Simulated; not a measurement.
# H2Cl (doublet): wB97M-V, B2PLYP, RPA-PBE over a scan of the distance H1–H2 along a hydrogen transfer, 6-31G, part 2 of 2

Gaussian basis; 6-31G, all electrons in the functionals, frozen cores in the correlation of double hybrids and RPA.

## Step 9: B2PLYP, 0.835 Å

The input, in.yaml:

```yaml
crystal:
  periodic: [false, false, false]
  atoms:
    - {symbol: H, position_ang: [0.000000, 0.000000, -1.082000]}
    - {symbol: H, position_ang: [0.000000, 0.000000, -0.247000]}
    - {symbol: Cl, position_ang: [0.000000, 0.000000, 1.329000]}
basis:
  gaussian: {orbitals: 6-31G}
magnetization: {spin_polarized: true, initial_magnetization: 1}
hamiltonian: {xc: {name: B2PLYP}}
correlation: {electrons: outside_noble_gas}
```

Started as:

```bash
$ dft run in.yaml --threads 1 --pin off --events-out ev --progress --plain --max-ram 2393MiB
```

Output (excerpt; [...] marks lines left out):

```text
Functional definition: B2PLYP
  name "B2PLYP"
  cite "Grimme, J. Chem. Phys. 124, 034108 (2006) doi:10.1063/1.2148954"
  cite "Becke, Phys. Rev. A 38, 3098 (1988) doi:10.1103/PhysRevA.38.3098"
  cite "Lee, Yang & Parr, Phys. Rev. B 37, 785 (1988) doi:10.1103/PhysRevB.37.785"
[...]
204 factors; integrals over basis functions are off by at most 8.9e-4 eV
[...]
mean field -12546.33673733 eV, -461.0693708842 hartree, gradient 5.7e-6 eV, S^2 0.763286; 2 other end points of the search recorded, 0 dependent functions left out
5 core orbitals not correlated: weight in the atoms' cores, before any rotation towards them, 1.000 or more for the frozen orbitals, at most 0.000 for the correlated occupied ones
reference -12546.33683242 eV, -461.0693743791 hartree; 5, 4 occupied and 7, 8 virtual orbitals, 204 factors
second order -1.67317882 eV of doubles, -0.00000000 eV of singles
Total energy: -12546.78859070 eV, -461.0859761896 hartree
```

Run time: 0.45 s. Hardware: 1 thread of Arm Neoverse V1, shared host.

From the report: ⟨S²⟩ of the determinant 0.763 (pure doublet: 0.75).

From 0.745 Å: +8.2 kJ/mol.

## Step 10: B2PLYP, 0.880 Å

The input, in.yaml:

```yaml
crystal:
  periodic: [false, false, false]
  atoms:
    - {symbol: H, position_ang: [0.000000, 0.000000, -1.097000]}
    - {symbol: H, position_ang: [0.000000, 0.000000, -0.217000]}
    - {symbol: Cl, position_ang: [0.000000, 0.000000, 1.314000]}
basis:
  gaussian: {orbitals: 6-31G}
magnetization: {spin_polarized: true, initial_magnetization: 1}
hamiltonian: {xc: {name: B2PLYP}}
correlation: {electrons: outside_noble_gas}
```

The command is unchanged.

Output (excerpt; [...] marks lines left out):

```text
Functional definition: B2PLYP
  name "B2PLYP"
  cite "Grimme, J. Chem. Phys. 124, 034108 (2006) doi:10.1063/1.2148954"
  cite "Becke, Phys. Rev. A 38, 3098 (1988) doi:10.1103/PhysRevA.38.3098"
  cite "Lee, Yang & Parr, Phys. Rev. B 37, 785 (1988) doi:10.1103/PhysRevB.37.785"
[...]
204 factors; integrals over basis functions are off by at most 8.1e-4 eV
[...]
mean field -12546.25356038 eV, -461.0663141877 hartree, gradient 6.9e-6 eV, S^2 0.765597; 2 other end points of the search recorded, 0 dependent functions left out
5 core orbitals not correlated: weight in the atoms' cores, before any rotation towards them, 1.000 or more for the frozen orbitals, at most 0.000 for the correlated occupied ones
reference -12546.25365753 eV, -461.0663177582 hartree; 5, 4 occupied and 7, 8 virtual orbitals, 204 factors
second order -1.70295281 eV of doubles, -0.00000000 eV of singles
Total energy: -12546.71345479 eV, -461.0832149958 hartree
```

It took 0.45 s on 1 thread of Arm Neoverse V1, shared host.

From the report: ⟨S²⟩ of the determinant 0.766 (pure doublet: 0.75).

From 0.745 Å: +15.5 kJ/mol.

## Step 11: B2PLYP, 0.926 Å

The input, in.yaml:

```yaml
crystal:
  periodic: [false, false, false]
  atoms:
    - {symbol: H, position_ang: [0.000000, 0.000000, -1.112333]}
    - {symbol: H, position_ang: [0.000000, 0.000000, -0.186333]}
    - {symbol: Cl, position_ang: [0.000000, 0.000000, 1.298667]}
basis:
  gaussian: {orbitals: 6-31G}
magnetization: {spin_polarized: true, initial_magnetization: 1}
hamiltonian: {xc: {name: B2PLYP}}
correlation: {electrons: outside_noble_gas}
```

The command is unchanged.

Output (excerpt; [...] marks lines left out):

```text
Functional definition: B2PLYP
  name "B2PLYP"
  cite "Grimme, J. Chem. Phys. 124, 034108 (2006) doi:10.1063/1.2148954"
  cite "Becke, Phys. Rev. A 38, 3098 (1988) doi:10.1103/PhysRevA.38.3098"
  cite "Lee, Yang & Parr, Phys. Rev. B 37, 785 (1988) doi:10.1103/PhysRevB.37.785"
[...]
204 factors; integrals over basis functions are off by at most 7.3e-4 eV
[...]
mean field -12546.16813756 eV, -461.0631749572 hartree, gradient 7.1e-6 eV, S^2 0.766787; 0 other end points of the search recorded, 0 dependent functions left out
5 core orbitals not correlated: weight in the atoms' cores, before any rotation towards them, 1.000 or more for the frozen orbitals, at most 0.000 for the correlated occupied ones
reference -12546.16823704 eV, -461.0631786130 hartree; 5, 4 occupied and 7, 8 virtual orbitals, 204 factors
second order -1.72381377 eV of doubles, -0.00000000 eV of singles
Total energy: -12546.63366676 eV, -461.0802828397 hartree
```

It took 0.39 s on 1 thread of Arm Neoverse V1, shared host.

From the report: ⟨S²⟩ of the determinant 0.767 (pure doublet: 0.75).

From 0.745 Å: +23.2 kJ/mol.

## Step 12: RPA-PBE, 0.745 Å

The input, in.yaml:

```yaml
crystal:
  periodic: [false, false, false]
  atoms:
    - {symbol: H, position_ang: [0.000000, 0.000000, -1.052000]}
    - {symbol: H, position_ang: [0.000000, 0.000000, -0.307000]}
    - {symbol: Cl, position_ang: [0.000000, 0.000000, 1.359000]}
basis:
  gaussian: {orbitals: 6-31G}
magnetization: {spin_polarized: true, initial_magnetization: 1}
hamiltonian: {xc: {name: PBE}}
correlation: {method: rpa, electrons: outside_noble_gas}
```

The command is unchanged.

Output (excerpt; [...] marks lines left out):

```text
Functional definition: PBE
  name "PBE"
  cite "Perdew, Burke & Ernzerhof, Phys. Rev. Lett. 77, 3865 (1996) doi:10.1103/PhysRevLett.77.3865"
  parent pbe
[...]
204 factors; integrals over basis functions are off by at most 1.1e-3 eV
[...]
mean field -12546.62998000 eV, -461.0801473539 hartree, gradient 1.8e-6 eV, S^2 0.752125; 5 other end points of the search recorded, 0 dependent functions left out
5 core orbitals not correlated: weight in the atoms' cores, before any rotation towards them, 1.000 or more for the frozen orbitals, at most 0.000 for the correlated occupied ones
reference -12531.64342394 eV, -460.5294015767 hartree; 5, 4 occupied and 7, 8 virtual orbitals, 204 factors
Total energy: -12534.57792348 eV, -460.6372424457 hartree
```

It took 0.81 s on 1 thread of Arm Neoverse V1, shared host.

From the report: ⟨S²⟩ of the determinant 0.752 (pure doublet: 0.75).

## Step 13: RPA-PBE, 0.790 Å

The input, in.yaml:

```yaml
crystal:
  periodic: [false, false, false]
  atoms:
    - {symbol: H, position_ang: [0.000000, 0.000000, -1.067000]}
    - {symbol: H, position_ang: [0.000000, 0.000000, -0.277000]}
    - {symbol: Cl, position_ang: [0.000000, 0.000000, 1.344000]}
basis:
  gaussian: {orbitals: 6-31G}
magnetization: {spin_polarized: true, initial_magnetization: 1}
hamiltonian: {xc: {name: PBE}}
correlation: {method: rpa, electrons: outside_noble_gas}
```

The command is unchanged.

Output (excerpt; [...] marks lines left out):

```text
Functional definition: PBE
  name "PBE"
  cite "Perdew, Burke & Ernzerhof, Phys. Rev. Lett. 77, 3865 (1996) doi:10.1103/PhysRevLett.77.3865"
  parent pbe
[...]
204 factors; integrals over basis functions are off by at most 9.8e-4 eV
[...]
mean field -12546.65270187 eV, -461.0809823669 hartree, gradient 4.1e-6 eV, S^2 0.752695; 5 other end points of the search recorded, 0 dependent functions left out
5 core orbitals not correlated: weight in the atoms' cores, before any rotation towards them, 1.000 or more for the frozen orbitals, at most 0.000 for the correlated occupied ones
reference -12531.57169536 eV, -460.5267656001 hartree; 5, 4 occupied and 7, 8 virtual orbitals, 204 factors
Total energy: -12534.52903944 eV, -460.6354459904 hartree
```

It took 0.81 s on 1 thread of Arm Neoverse V1, shared host.

From the report: ⟨S²⟩ of the determinant 0.753 (pure doublet: 0.75).

From 0.745 Å: +4.7 kJ/mol.

## Step 14: RPA-PBE, 0.835 Å

The input, in.yaml:

```yaml
crystal:
  periodic: [false, false, false]
  atoms:
    - {symbol: H, position_ang: [0.000000, 0.000000, -1.082000]}
    - {symbol: H, position_ang: [0.000000, 0.000000, -0.247000]}
    - {symbol: Cl, position_ang: [0.000000, 0.000000, 1.329000]}
basis:
  gaussian: {orbitals: 6-31G}
magnetization: {spin_polarized: true, initial_magnetization: 1}
hamiltonian: {xc: {name: PBE}}
correlation: {method: rpa, electrons: outside_noble_gas}
```

The command is unchanged.

Output (excerpt; [...] marks lines left out):

```text
Functional definition: PBE
  name "PBE"
  cite "Perdew, Burke & Ernzerhof, Phys. Rev. Lett. 77, 3865 (1996) doi:10.1103/PhysRevLett.77.3865"
  parent pbe
[...]
204 factors; integrals over basis functions are off by at most 8.9e-4 eV
[...]
mean field -12546.63576387 eV, -461.0803599070 hartree, gradient 6.0e-7 eV, S^2 0.753273; 5 other end points of the search recorded, 0 dependent functions left out
5 core orbitals not correlated: weight in the atoms' cores, before any rotation towards them, 1.000 or more for the frozen orbitals, at most 0.000 for the correlated occupied ones
reference -12531.47646613 eV, -460.5232659905 hartree; 5, 4 occupied and 7, 8 virtual orbitals, 204 factors
Total energy: -12534.44523875 eV, -460.6323663718 hartree
```

It took 0.81 s on 1 thread of Arm Neoverse V1, shared host.

From the report: ⟨S²⟩ of the determinant 0.753 (pure doublet: 0.75).

From 0.745 Å: +12.8 kJ/mol.

## Step 15: RPA-PBE, 0.880 Å

The input, in.yaml:

```yaml
crystal:
  periodic: [false, false, false]
  atoms:
    - {symbol: H, position_ang: [0.000000, 0.000000, -1.097000]}
    - {symbol: H, position_ang: [0.000000, 0.000000, -0.217000]}
    - {symbol: Cl, position_ang: [0.000000, 0.000000, 1.314000]}
basis:
  gaussian: {orbitals: 6-31G}
magnetization: {spin_polarized: true, initial_magnetization: 1}
hamiltonian: {xc: {name: PBE}}
correlation: {method: rpa, electrons: outside_noble_gas}
```

Launched as before.

Output (excerpt; [...] marks lines left out):

```text
Functional definition: PBE
  name "PBE"
  cite "Perdew, Burke & Ernzerhof, Phys. Rev. Lett. 77, 3865 (1996) doi:10.1103/PhysRevLett.77.3865"
  parent pbe
[...]
204 factors; integrals over basis functions are off by at most 8.1e-4 eV
[...]
mean field -12546.59455453 eV, -461.0788454918 hartree, gradient 1.0e-6 eV, S^2 0.753760; 3 other end points of the search recorded, 0 dependent functions left out
5 core orbitals not correlated: weight in the atoms' cores, before any rotation towards them, 1.000 or more for the frozen orbitals, at most 0.000 for the correlated occupied ones
reference -12531.37933231 eV, -460.5196963885 hartree; 5, 4 occupied and 7, 8 virtual orbitals, 204 factors
Total energy: -12534.34526064 eV, -460.6286922443 hartree
```

It took 0.75 s on 1 thread of Arm Neoverse V1, shared host.

From the report: ⟨S²⟩ of the determinant 0.754 (pure doublet: 0.75).

From 0.745 Å: +22.4 kJ/mol.

## Step 16: RPA-PBE, 0.926 Å

The input, in.yaml:

```yaml
crystal:
  periodic: [false, false, false]
  atoms:
    - {symbol: H, position_ang: [0.000000, 0.000000, -1.112333]}
    - {symbol: H, position_ang: [0.000000, 0.000000, -0.186333]}
    - {symbol: Cl, position_ang: [0.000000, 0.000000, 1.298667]}
basis:
  gaussian: {orbitals: 6-31G}
magnetization: {spin_polarized: true, initial_magnetization: 1}
hamiltonian: {xc: {name: PBE}}
correlation: {method: rpa, electrons: outside_noble_gas}
```

Launched as before.

Output (excerpt; [...] marks lines left out):

```text
Functional definition: PBE
  name "PBE"
  cite "Perdew, Burke & Ernzerhof, Phys. Rev. Lett. 77, 3865 (1996) doi:10.1103/PhysRevLett.77.3865"
  parent pbe
[...]
204 factors; integrals over basis functions are off by at most 7.3e-4 eV
[...]
mean field -12546.53808677 eV, -461.0767703397 hartree, gradient 1.0e-6 eV, S^2 0.754051; 3 other end points of the search recorded, 0 dependent functions left out
5 core orbitals not correlated: weight in the atoms' cores, before any rotation towards them, 1.000 or more for the frozen orbitals, at most 0.000 for the correlated occupied ones
reference -12531.29437292 eV, -460.5165741884 hartree; 5, 4 occupied and 7, 8 virtual orbitals, 204 factors
Total energy: -12534.24060148 eV, -460.6248460910 hartree
```

Run time: 0.75 s. Hardware: 1 thread of Arm Neoverse V1, shared host.

From the report: ⟨S²⟩ of the determinant 0.754 (pure doublet: 0.75).

From 0.745 Å: +32.5 kJ/mol.

## Step 17: Against the wave-function levels

The yardstick is full CI for this spin, exact in this basis with these frozen cores. It comes from earlier runs at the same points. Energies in kJ/mol, counted from 0.745 Å; blanks weren't run or aren't comparable.

| level | 0.745 Å | 0.790 Å | 0.835 Å | 0.880 Å | 0.926 Å |
| --- | --- | --- | --- | --- | --- |
| FCI | 0.0 |  |  | 20.0 | 28.4 |
| wB97M-V | 0.0 | 1.7 | 6.8 | 13.6 | 21.0 |
| B2PLYP | 0.0 | 2.5 | 8.2 | 15.5 | 23.2 |
| RPA-PBE | 0.0 | 4.7 | 12.8 | 22.4 | 32.5 |

Largest miss and mean time a point (FCI took 1.4 s a point; shared hosts):

| level | largest miss (kJ/mol) | where | time a point |
| --- | --- | --- | --- |
| wB97M-V | -7.4 | 0.926 Å | 2.1 s |
| B2PLYP | -5.2 | 0.926 Å | 0.44 s |
| RPA-PBE | +4.1 | 0.926 Å | 0.79 s |

## Step 18: What came out

The summary covers parts 1 to 2.

| quantity | value |
| --- | --- |
| span of the FCI curve (points where it is known) | 28.4 kJ/mol |
| largest miss, wB97M-V | -7.4 kJ/mol (0.926 Å) |
| largest miss, B2PLYP | -5.2 kJ/mol (0.926 Å) |
| largest miss, RPA-PBE | +4.1 kJ/mol (0.926 Å) |

What this shows: Of the functionals, RPA-PBE keep the smallest largest miss at the points compared (at most 4.1 kJ/mol) and wB97M-V strays most (7.4 kJ/mol, at 0.926 Å). Functionals and the yardstick converge differently with the basis, so part of each miss in 6-31G is the basis.
